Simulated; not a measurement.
# CHAlB (quartet): correlated methods under varied settings at a displaced geometry (v2), part 2 of 2

Gaussian basis; the settings change from run to run.

## Step 7: CCSD(T) on UHF/def2-SVP

File in.yaml:

```yaml
crystal:
  periodic: [false, false, false]
  atoms:
    - {symbol: Al, position_ang: [0.057852, 0.020884, 0.915538]}
    - {symbol: C, position_ang: [-0.107022, 0.578112, -0.867367]}
    - {symbol: B, position_ang: [-0.030401, -0.829699, -1.195023]}
    - {symbol: H, position_ang: [0.052707, 1.451324, -1.354792]}
basis:
  gaussian: {orbitals: def2-SVP}
magnetization: {spin_polarized: true, initial_magnetization: 3}
correlation: {method: ccsd_t, electrons: outside_noble_gas}
accuracy: high
```

Command:

```bash
$ dft run in.yaml --threads 1 --pin off --events-out ev --progress --plain --max-ram 2393MiB
```

Standard output:

```text
Functional definition: HF
  name "HF"
  cite "Fock, Z. Phys. 61, 126 (1930) doi:10.1007/BF01340294"
  parent pbe
  exchange = exact_x
  correlation = 0
1097 factors; integrals over basis functions are off by at most 3.7e-9 eV
mean field evaluation 1: about -8288.7517 eV, gradient 2.1e1 eV
mean field evaluation 2: about -8288.8227 eV, gradient 2.1e1 eV
mean field evaluation 4: about -8292.0647 eV, gradient 3.4e0 eV
mean field evaluation 8: about -8292.3990 eV, gradient 6.7e-1 eV
mean field evaluation 16: about -8292.4724 eV, gradient 5.8e-5 eV
mean field evaluation 32: about -8292.4609 eV, gradient 2.7e-1 eV
mean field evaluation 64: about -8291.8508 eV, gradient 5.2e0 eV
mean field evaluation 96: about -8291.6876 eV, gradient 7.1e-1 eV
mean field evaluation 128: about -8291.2482 eV, gradient 1.6e-1 eV
mean field evaluation 160: about -8289.1826 eV, gradient 2.7e0 eV
mean field evaluation 192: about -8290.4298 eV, gradient 3.9e-1 eV
mean field evaluation 224: about -8290.1168 eV, gradient 5.9e-2 eV
mean field evaluation 256: about -8285.1938 eV, gradient 8.6e0 eV
mean field evaluation 288: about -8290.0076 eV, gradient 3.3e0 eV
mean field evaluation 320: about -8291.6159 eV, gradient 3.6e-1 eV
mean field -8292.47240898 eV, -304.7427401905 hartree, gradient 8.4e-8 eV, S^2 3.843987; 13 other end points of the search recorded, 0 dependent functions left out
determinant -8292.47240898 eV, -304.7427401905 hartree, with singles and doubles -8299.08062748 eV, -304.9855877410 hartree
determinant -8291.69710414 eV, -304.7142482628 hartree, with singles and doubles -8297.96030160 eV, -304.9444165242 hartree
determinant -8291.25063803 eV, -304.6978409361 hartree, with singles and doubles -8297.82794716 eV, -304.9395525882 hartree
determinant -8290.96234602 eV, -304.6872464001 hartree, with singles and doubles -8297.30836706 eV, -304.9204583719 hartree
determinant -8290.43538348 eV, -304.6678808839 hartree, with singles and doubles -8296.57914382 eV, -304.8936599120 hartree
determinant -8290.11878383 eV, -304.6562460615 hartree, with singles and doubles -8296.08520717 eV, -304.8755080750 hartree
7 core orbitals not correlated: weight in the atoms' cores, before any rotation towards them, 1.000 or more for the frozen orbitals, at most 0.000 for the correlated occupied ones
reference -8292.47240898 eV, -304.7427401905 hartree; 7, 4 occupied and 37, 40 virtual orbitals, 1097 factors
second order -5.97548496 eV of doubles, -0.00000000 eV of singles
cycle   1  -6.60885975 eV  change   -6.4e-4 eV  update   2.7e-3
cycle   2  -6.61008198 eV  change   -1.2e-3 eV  update   2.1e-3
cycle   3  -6.60998162 eV  change    1.0e-4 eV  update   1.3e-3
cycle   4  -6.61032972 eV  change   -3.5e-4 eV  update   8.8e-4
cycle   5  -6.61178527 eV  change   -1.5e-3 eV  update   4.7e-4
cycle   6  -6.61189325 eV  change   -1.1e-4 eV  update   3.1e-4
cycle   7  -6.61138886 eV  change    5.0e-4 eV  update   1.9e-4
cycle   8  -6.61133538 eV  change    5.3e-5 eV  update   6.5e-5
cycle   9  -6.61134180 eV  change   -6.4e-6 eV  update   2.7e-5
cycle  10  -6.61135389 eV  change   -1.2e-5 eV  update   1.3e-5
cycle  11  -6.61135102 eV  change    2.9e-6 eV  update   7.0e-6
cycle  12  -6.61135373 eV  change   -2.7e-6 eV  update   3.4e-6
cycle  13  -6.61135481 eV  change   -1.1e-6 eV  update   1.4e-6
cycle  14  -6.61135619 eV  change   -1.4e-6 eV  update   7.4e-7
cycle  15  -6.61135635 eV  change   -1.6e-7 eV  update   3.5e-7
cycle  16  -6.61135616 eV  change    2.0e-7 eV  update   2.2e-7
cycle  17  -6.61135608 eV  change    7.8e-8 eV  update   1.3e-7
cycle  18  -6.61135606 eV  change    1.9e-8 eV  update   8.3e-8
cycle  19  -6.61135606 eV  change   -5.7e-9 eV  update   5.5e-8
cycle  20  -6.61135607 eV  change   -5.1e-9 eV  update   4.4e-8
cycle  21  -6.61135608 eV  change   -7.3e-9 eV  update   3.1e-8
cycle  22  -6.61135602 eV  change    5.8e-8 eV  update   1.2e-7
cycle  23  -6.61135602 eV  change   -4.8e-9 eV  update   4.1e-8
cycle  24  -6.61135602 eV  change    5.3e-9 eV  update   2.0e-8
cycle  25  -6.61135602 eV  change  -3.9e-11 eV  update   1.0e-8
cycle  26  -6.61135602 eV  change   -3.8e-9 eV  update   5.2e-9
cycle  27  -6.61135602 eV  change   -2.1e-9 eV  update   2.7e-9
cycle  28  -6.61135603 eV  change  -8.0e-10 eV  update   1.7e-9
cycle  29  -6.61135603 eV  change  -5.7e-11 eV  update   1.2e-9
perturbative correction -0.37191941 eV, -0.0136677863 hartree
Total energy: -8299.45568442 eV, -304.9993708294 hartree
```

It took 12 s on 1 thread of Intel Xeon at 2.60GHz, shared host.

From the report: ⟨S²⟩ of the determinant 3.844 (pure quartet: 3.75); correlation -6.9833 eV; T1 0.037; largest double amplitude 0.07.

## Step 8: MP2 on ROHF/6-31G

in.yaml: that of step 7 with these lines changed.

```diff
@@ -8,5 +8,5 @@
 basis:
-  gaussian: {orbitals: def2-SVP}
-magnetization: {spin_polarized: true, initial_magnetization: 3}
-correlation: {method: ccsd_t, electrons: outside_noble_gas}
-accuracy: high
+  gaussian: {orbitals: 6-31G}
+magnetization: {spin_polarized: false, initial_magnetization: 3}
+correlation: {method: mp2, electrons: outside_noble_gas}
+scf: {lower_state_search: off}
```

Same command.

Standard output:

```text
Functional definition: HF
  name "HF"
  cite "Fock, Z. Phys. 61, 126 (1930) doi:10.1007/BF01340294"
  parent pbe
  exchange = exact_x
  correlation = 0
these checks for a lower state are left out or cut short: stability, starts, cluster_reference, orbital_swaps, neighbouring_geometries, increment
423 factors; integrals over basis functions are off by at most 2.2e-4 eV
mean field evaluation 1: about -8291.8064 eV, gradient 2.0e1 eV
mean field evaluation 2: about -8291.8799 eV, gradient 2.0e1 eV
mean field evaluation 4: about -8294.0965 eV, gradient 4.7e0 eV
mean field evaluation 8: about -8294.4114 eV, gradient 3.1e-1 eV
mean field evaluation 16: about -8294.4158 eV, gradient 2.2e-6 eV
mean field -8294.41578110 eV, -304.8141577987 hartree, gradient 2.2e-6 eV, S^2 3.750000; 0 other end points of the search recorded, 0 dependent functions left out
7 core orbitals not correlated: weight in the atoms' cores, before any rotation towards them, 1.000 or more for the frozen orbitals, at most 0.000 for the correlated occupied ones
reference -8294.41578110 eV, -304.8141577987 hartree; 7, 4 occupied and 19, 22 virtual orbitals, 423 factors
second order -4.16752528 eV of doubles, -0.06328650 eV of singles
Total energy: -8298.64659289 eV, -304.9696372640 hartree
Checks for a lower state left out: stability, starts, cluster_reference, orbital_swaps, neighbouring_geometries, increment
```

It took 0.27 s on 1 thread of Intel Xeon at 2.60GHz, shared host.

## Step 9: CCSD on ROHF/cc-pVDZ

in.yaml: that of step 8 with these lines changed.

```diff
@@ -8,5 +8,4 @@
 basis:
-  gaussian: {orbitals: 6-31G}
+  gaussian: {orbitals: cc-pVDZ}
 magnetization: {spin_polarized: false, initial_magnetization: 3}
-correlation: {method: mp2, electrons: outside_noble_gas}
-scf: {lower_state_search: off}
+correlation: {method: ccsd, electrons: outside_noble_gas}
```

Launched as before.

Standard output:

```text
Functional definition: HF
  name "HF"
  cite "Fock, Z. Phys. 61, 126 (1930) doi:10.1007/BF01340294"
  parent pbe
  exchange = exact_x
  correlation = 0
490 factors; integrals over basis functions are off by at most 1.0e-3 eV
mean field evaluation 1: about -8292.7343 eV, gradient 2.3e1 eV
mean field evaluation 2: about -8292.8508 eV, gradient 2.3e1 eV
mean field evaluation 4: about -8295.5587 eV, gradient 5.0e0 eV
mean field evaluation 8: about -8295.8934 eV, gradient 7.2e-1 eV
mean field evaluation 16: about -8295.9135 eV, gradient 1.4e-4 eV
mean field evaluation 32: about -8295.3482 eV, gradient 1.1e0 eV
mean field evaluation 64: about -8293.1628 eV, gradient 1.6e1 eV
mean field evaluation 96: about -8294.6683 eV, gradient 7.1e-1 eV
mean field evaluation 128: about -8294.7565 eV, gradient 1.7e0 eV
mean field evaluation 160: about -8294.1214 eV, gradient 9.2e-1 eV
mean field evaluation 192: about -8289.6100 eV, gradient 1.5e1 eV
mean field -8295.91346555 eV, -304.8691966867 hartree, gradient 3.1e-6 eV, S^2 3.750000; 3 other end points of the search recorded, 0 dependent functions left out
mean field evaluation 224: about -8295.8455 eV, gradient 1.7e0 eV
7 core orbitals not correlated: weight in the atoms' cores, before any rotation towards them, 1.000 or more for the frozen orbitals, at most 0.000 for the correlated occupied ones
reference -8295.91346555 eV, -304.8691966867 hartree; 7, 4 occupied and 37, 40 virtual orbitals, 490 factors
second order -6.15435558 eV of doubles, -0.06850369 eV of singles
cycle   1  -6.46132872 eV  change   -2.4e-1 eV  update   8.7e-2
cycle   2  -6.72212610 eV  change   -2.6e-1 eV  update   3.6e-2
cycle   3  -6.79966321 eV  change   -7.8e-2 eV  update   2.1e-2
cycle   4  -6.79886495 eV  change    8.0e-4 eV  update   8.9e-3
cycle   5  -6.80361982 eV  change   -4.8e-3 eV  update   4.9e-3
cycle   6  -6.80485081 eV  change   -1.2e-3 eV  update   2.5e-3
cycle   7  -6.80549138 eV  change   -6.4e-4 eV  update   1.5e-3
cycle   8  -6.80586215 eV  change   -3.7e-4 eV  update   9.5e-4
cycle   9  -6.80568731 eV  change    1.7e-4 eV  update   6.4e-4
cycle  10  -6.80582732 eV  change   -1.4e-4 eV  update   3.9e-4
cycle  11  -6.80584441 eV  change   -1.7e-5 eV  update   2.3e-4
cycle  12  -6.80584635 eV  change   -1.9e-6 eV  update   1.2e-4
cycle  13  -6.80579475 eV  change    5.2e-5 eV  update   6.0e-5
cycle  14  -6.80577556 eV  change    1.9e-5 eV  update   2.8e-5
cycle  15  -6.80578314 eV  change   -7.6e-6 eV  update   1.3e-5
Total energy: -8302.71924869 eV, -305.1193046040 hartree
```

Run time: 4.1 s. Hardware: 1 thread of Intel Xeon at 2.60GHz, shared host.

From the report: correlation -6.8058 eV; T1 0.035; largest double amplitude 0.06.

## Step 10: CISD/cc-pVDZ

in.yaml: that of step 9 with these lines changed.

```diff
@@ -10,2 +10,3 @@
 magnetization: {spin_polarized: false, initial_magnetization: 3}
-correlation: {method: ccsd, electrons: outside_noble_gas}
+correlation: {active_space: {ras: {orbitals: [4, 3, 37], electrons: 11, max_holes: 2, max_particles: 2}, fixed_orbitals: true}}
+output: {forces: true}
```

Same command.

Standard output:

```text
Functional definition: HF
  name "HF"
  cite "Fock, Z. Phys. 61, 126 (1930) doi:10.1007/BF01340294"
  parent pbe
  exchange = exact_x
  correlation = 0
490 factors; integrals over basis functions are off by at most 1.0e-3 eV
mean field evaluation 1: about -8292.7343 eV, gradient 2.3e1 eV
mean field evaluation 2: about -8292.8508 eV, gradient 2.3e1 eV
mean field evaluation 4: about -8295.5587 eV, gradient 5.0e0 eV
mean field evaluation 8: about -8295.8934 eV, gradient 7.2e-1 eV
mean field evaluation 16: about -8295.9135 eV, gradient 1.4e-4 eV
mean field evaluation 32: about -8291.9620 eV, gradient 1.4e1 eV
mean field -8295.91346555 eV, -304.8691966867 hartree, gradient 3.1e-6 eV, S^2 3.750000; 3 other end points of the search recorded, 0 dependent functions left out
reference -8295.91346555 eV, -304.8691966867 hartree; 14, 11 occupied and 37, 40 virtual orbitals, 490 factors
state -8302.16464585 eV, -305.0989233257 hartree
the calculation of the forces begins
Total energy: -8302.16464585 eV, -305.0989233257 hartree
Atom 0 at     0.057852     0.020884     0.915538 Å, force    -0.003552    -0.082792     0.489863 eV/Å
Atom 1 at    -0.107022     0.578112    -0.867367 Å, force    -0.366993    -3.457615     1.271130 eV/Å
Atom 2 at    -0.030401    -0.829699    -1.195023 Å, force    -0.082611     0.455723    -0.004474 eV/Å
Atom 3 at     0.052707     1.451324    -1.354792 Å, force     0.453156     3.084683    -1.756519 eV/Å
Dipole moment:     0.049287     0.043862     0.413987 e Å
```

Wall time 16 s (1 thread of Intel Xeon at 2.60GHz, shared host); peak memory 0.27 GiB.

From the report: 292,294 determinants.

## Step 11: The runs in one table

Where basis and cores are those of an earlier UCCSDT(Q)/cc-pVDZ run (-8303.1717 eV), and the records show the same count of frozen orbitals and kind of state, the miss against it is given; a blank cell means that this couldn't be shown.

| level | correlated | functions | energy (eV) | from UCCSDT(Q) (meV) | time |
| --- | --- | --- | --- | --- | --- |
| CCSD(T) on ROHF/cc-pVDZ | outside noble gas | 51 | -8303.0980 | 73.7 | 7.5 s |
| HF (ROHF)/cc-pVDZ |  | 51 | -8295.9135 | 7258.2 | 0.75 s |
| MP2 on ROHF/cc-pVDZ | all | 51 | -8302.3912 |  | 1.2 s |
| CCSDT on UHF/STO-3G | outside noble gas | 20 | -8197.2271 |  | 2.2 s |
| HF (UHF)/def2-SVP |  | 51 | -8292.4724 |  | 1.2 s |
| CCSD(T) on UHF/def2-SVP | outside noble gas | 51 | -8299.4557 |  | 12 s |
| MP2 on ROHF/6-31G | outside noble gas | 33 | -8298.6466 |  | 0.27 s |
| CCSD on ROHF/cc-pVDZ | outside noble gas | 51 | -8302.7192 | 452.4 | 4.1 s |
| CISD/cc-pVDZ | valence | 51 | -8302.1646 |  | 16 s |

## Step 12: Outcome

What follows sums up all 2 parts.

```
quantity                      value
    runs                          9
quickest  MP2 on ROHF/6-31G, 0.27 s
 slowest         CISD/cc-pVDZ, 16 s
```

What this shows: Total energies in different bases, with other cores or another treatment of relativity can't be set against each other. CISD/cc-pVDZ took 57 times as long as MP2 on ROHF/6-31G; the jobs differ in more than the method. Among the correlated runs with a miss given, it spans +74 to +452 meV. Hartree-Fock, CASSCF and CASCI lack dynamic correlation by design.
